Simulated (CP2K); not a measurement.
**PN (SMILES N#P): r2SCAN/aug-cc-pVTZ**

What is the vertical ionisation energy of PN at r2SCAN/aug-cc-pVTZ? 

Program for the calculation: CP2K 2026.2.

1 further run of the same task is left out (it didn't finish).

**Experimental background.**

NIST CCCBDB quotes, for the gas: dipole moment 2.75 D.

The results are compared with them further down.

## Step 1: The structure to begin with

PN has 2 atoms, charge 0, and is taken as a singlet. As SMILES, `N#P`. Geometry: the measured bond length.

Bond lengths: N1–P2 1.491 Å.

## Step 2: The energy at r2SCAN/aug-cc-pVTZ

calc.inp reads:

```
&GLOBAL
  PROJECT_NAME calc
  RUN_TYPE ENERGY
  PRINT_LEVEL MEDIUM
&END

&FORCE_EVAL
  METHOD QUICKSTEP
  &DFT
    BASIS_SET_FILE_NAME ./aug_cc_pvtz.basis
    POTENTIAL_FILE_NAME POTENTIAL
    ! Quickstep
    &QS
      METHOD GAPW
      EPS_DEFAULT 1.0E-10
    &END
    ! real-space grids
    &MGRID
      CUTOFF 280
      REL_CUTOFF 50
      NGRIDS 4
    &END
    &POISSON
      PERIODIC NONE
      POISSON_SOLVER MULTIPOLE
    &END
    ! self-consistent field
    &SCF
      SCF_GUESS ATOMIC
      EPS_SCF 1.0E-07
      MAX_SCF 100
      ADDED_MOS 3
      &DIAGONALIZATION
        ALGORITHM STANDARD
      &END
      &MIXING
        METHOD PULAY_MIXING
        ALPHA 0.3
        NBUFFER 8
      &END
    &END
    ! exchange and correlation
    &XC
      &XC_FUNCTIONAL
        &MGGA_X_R2SCAN
        &END
        &MGGA_C_R2SCAN
        &END
      &END
    &END
    ! extra output
    &PRINT
      &MOMENTS
        PERIODIC F
        REFERENCE COM
        MAX_MOMENT 1
      &END
      &MO ON
        ENERGIES T
        OCCUPATION_NUMBERS T
        NDIGITS 6
        &EACH
          QS_SCF 0
        &END
        ADD_LAST NUMERIC
      &END
      &LOWDIN ON
      &END
      &HIRSHFELD OFF
      &END
      &MO_MOLDEN ON
        NDIGITS 8
      &END
    &END
  &END
  &SUBSYS
    ! vacuum box
    &CELL
      ABC 8.6 8.6 10.1
      PERIODIC NONE
    &END
    &COORD
      UNIT bohr
      N      0.0000000     0.0000000     0.0000000
      P      0.0000000     0.0000000     2.8173284
    &END
    &TOPOLOGY
      &CENTER_COORDINATES
      &END
    &END
    &KIND N
      BASIS_SET aug-cc-pVTZ
      POTENTIAL ALL
      LEBEDEV_GRID 194
      RADIAL_GRID 100
    &END
    &KIND P
      BASIS_SET aug-cc-pVTZ
      POTENTIAL ALL
      LEBEDEV_GRID 194
      RADIAL_GRID 100
    &END
  &END
&END
```

Run with:

```bash
OMP_NUM_THREADS=1 cp2k.psmp calc.inp > calc.out
```

The log of the run:

```text
CP2K| version string:                                       CP2K version 2026.2
[...]
 GLOBAL| Method name                                                        CP2K
[...]
 GLOBAL| Run type                                                         ENERGY
[...]
 DFT| Spin restricted Kohn-Sham (RKS) calculation                            RKS
 DFT| Multiplicity                                                             1
[...]
 DFT| Charge                                                                   0
[...]
 FUNCTIONAL| MGGA_X_R2SCAN:
[...]
 FUNCTIONAL| MGGA_C_R2SCAN:
[...]
 QS| Method:                                                                GAPW
[...]
 QS| Density cutoff [a.u.]:                                                140.0
[...]
 QS| Relative density cutoff [a.u.]:                                        25.0
[...]
                             - Atoms:                                          2
[...]
                             - Spherical basis functions:                     96
[...]
 Number of electrons:                                                         22
[...]
     1 NoMix/Diag. 0.30E+00    1.4     0.88992125      -396.1623772182 -3.96E+02
[...]
    61 Pulay/Diag. 0.30E+00    1.6     0.00000007      -396.0407227457 -3.24E-07
  *** SCF run converged in    61 steps ***
[...]
  Overlap energy of the core charge distribution:               0.00000202142029
  Self energy of the core charge distribution:               -195.40731662486505
  Core Hamiltonian energy:                                   -201.38707250535793
  Hartree energy:                                              32.44838938649107
  Exchange-correlation energy:                                 -5.06471328408709
[...]
                     Mulliken Population Analysis
 #  Atom  Element  Kind  Atomic population                           Net charge
       1     N        1          7.521503                             -0.521503
       2     P        2         14.478497                              0.521503
 # Total charge                             22.000000                 -0.000000
[...]
  Dipole moment [Debye]
    X=  0.2045738E-08 Y=  0.2045671E-08 Z=  0.2726200E+01  Total=      2.7262002
 ENERGY| Total FORCE_EVAL ( QS ) energy [hartree]           -396.040722745667495
[...]
```

Run time: 98 s. Hardware: 1 thread of Arm Neoverse V1, shared host; peak memory 0.77 GiB.

## Step 3: The doublet cation

run.inp reads:

```
&GLOBAL
  PROJECT run
  RUN_TYPE ENERGY
  PRINT_LEVEL MEDIUM
&END GLOBAL
&FORCE_EVAL
  METHOD Quickstep
  &DFT
    BASIS_SET_FILE_NAME ./aug_cc_pvtz.basis
    POTENTIAL_FILE_NAME POTENTIAL
    CHARGE 1
    MULTIPLICITY 2
    UNRESTRICTED_KOHN_SHAM T
    &QS
      METHOD GAPW
      EPS_DEFAULT 1.0E-10
    &END QS
    &MGRID
      CUTOFF 280
      REL_CUTOFF 50
      NGRIDS 4
    &END MGRID
    &POISSON
      PERIODIC NONE
      POISSON_SOLVER MULTIPOLE
    &END POISSON
    &SCF
      SCF_GUESS ATOMIC
      EPS_SCF 1.0E-06
      MAX_SCF 50
      &OT
        MINIMIZER CG
        PRECONDITIONER FULL_ALL
      &END OT
      &OUTER_SCF
        EPS_SCF 1.0E-06
        MAX_SCF 10
      &END OUTER_SCF
    &END SCF
    &XC
      &XC_FUNCTIONAL
        &MGGA_X_R2SCAN
        &END MGGA_X_R2SCAN
        &MGGA_C_R2SCAN
        &END MGGA_C_R2SCAN
      &END XC_FUNCTIONAL
    &END XC
    &PRINT
      &MOMENTS
        PERIODIC F
        REFERENCE COM
        MAX_MOMENT 1
      &END MOMENTS
      &MO_CUBES
        NLUMO 3
        NHOMO -1
        WRITE_CUBE F
      &END MO_CUBES
      &LOWDIN ON
      &END LOWDIN
      &HIRSHFELD OFF
      &END HIRSHFELD
    &END PRINT
  &END DFT
  &SUBSYS
    &CELL
      ABC 8.6 8.6 10.1
      PERIODIC NONE
    &END CELL
    &COORD
      SCALED T
      N    0.50000000   0.50000000   0.42619475
      P    0.50000000   0.50000000   0.57380525
    &END COORD
    &KIND N
      BASIS_SET aug-cc-pVTZ
      POTENTIAL ALL
      LEBEDEV_GRID 194
      RADIAL_GRID 100
    &END KIND
    &KIND P
      BASIS_SET aug-cc-pVTZ
      POTENTIAL ALL
      LEBEDEV_GRID 194
      RADIAL_GRID 100
    &END KIND
  &END SUBSYS
&END FORCE_EVAL
```

Run with:

```bash
OMP_NUM_THREADS=1 cp2k.psmp -i run.inp -o run.out
```

The log of the run:

```text
CP2K| version string:                                       CP2K version 2026.2
[...]
 GLOBAL| Method name                                                        CP2K
[...]
 GLOBAL| Run type                                                         ENERGY
[...]
 DFT| Spin unrestricted (spin-polarized) Kohn-Sham calculation               UKS
 DFT| Multiplicity                                                             2
[...]
 DFT| Charge                                                                   1
[...]
 FUNCTIONAL| MGGA_X_R2SCAN:
[...]
 FUNCTIONAL| MGGA_C_R2SCAN:
[...]
 QS| Method:                                                                GAPW
[...]
 QS| Density cutoff [a.u.]:                                                140.0
[...]
 QS| Relative density cutoff [a.u.]:                                        25.0
[...]
                             - Atoms:                                          2
[...]
                             - Spherical basis functions:                     96
[...]
 Number of electrons:                                                         11
[...]
     1 OT CG       0.15E+00    2.9     0.53100114      -327.8466200621 -3.28E+02
[...]
    30 OT CG       0.27E+00    3.2     0.00000053      -395.6093521192 -2.62E-10
  *** SCF run converged in    30 steps ***
[...]
  Overlap energy of the core charge distribution:               0.00000202141723
  Self energy of the core charge distribution:               -195.40731662486505
  Core Hamiltonian energy:                                   -201.66545515539588
  Hartree energy:                                              32.92043448241727
  Exchange-correlation energy:                                 -4.76284313958348
[...]
                     Mulliken Population Analysis
 #  Atom  Element  Kind  Atomic population (alpha,beta) Net charge  Spin moment
       1     N        1         4.077169     3.084529    -0.161698     0.992641
       2     P        2         6.922831     6.915471     1.161698     0.007359
 # Total charge and spin       11.000000    10.000000     1.000000     1.000000
[...]
  Dipole moment [Debye]
    X= -0.3274290E-04 Y=  0.2949601E-04 Z=  0.1832300E+01  Total=      1.8323003
[...]
 WARNING : did not converge in ot_eigensolver
 number of iterations          299  exceeded maximum
 current gradient / target gradient   1.4542408728527654E-005  /    1.0000000000000001E-005
[...]
 WARNING : did not converge in ot_eigensolver
 number of iterations          299  exceeded maximum
 current gradient / target gradient   3.2357981278105202E-005  /    1.0000000000000001E-005
[...]
 HOMO - LUMO gap [eV] :    1.851277
 ENERGY| Total FORCE_EVAL ( QS ) energy [hartree]           -395.609352119173195
[...]
```

It took 6.4 min on 1 thread of Arm Neoverse V1, shared host; peak memory 0.68 GiB.

## Step 4: Results

At r2SCAN/aug-cc-pVTZ:

| quantity | value |
| --- | --- |
| singlet PN: total energy | -396.04072 Eh |
| singlet PN: dipole moment | 2.73 D |
| singlet PN: HOMO energy | -8.07 eV |
| singlet PN: LUMO energy | -3.18 eV |
| singlet PN: HOMO–LUMO gap | 4.88 eV |
| doublet cation: total energy | -395.60935 Eh |
| doublet cation: HOMO energy (highest over α and β) | -16.94 eV |
| doublet cation: LUMO energy (lowest over α and β) | -15.08 eV |
| doublet cation: ⟨S²⟩ | 0.798 |
| vertical ionisation energy (to the doublet cation) | 11.738 eV |

**Reading.** The vertical ionisation energy comes to 11.74 eV (1133 kJ/mol). −ε(HOMO) before ionisation, 8.07 eV, is 3.67 eV below this ionisation energy. At r2SCAN/aug-cc-pVTZ: The measured dipole moment is 2.75 D (NIST CCCBDB); the computed value is 0.02 D (0.9 %) too low.
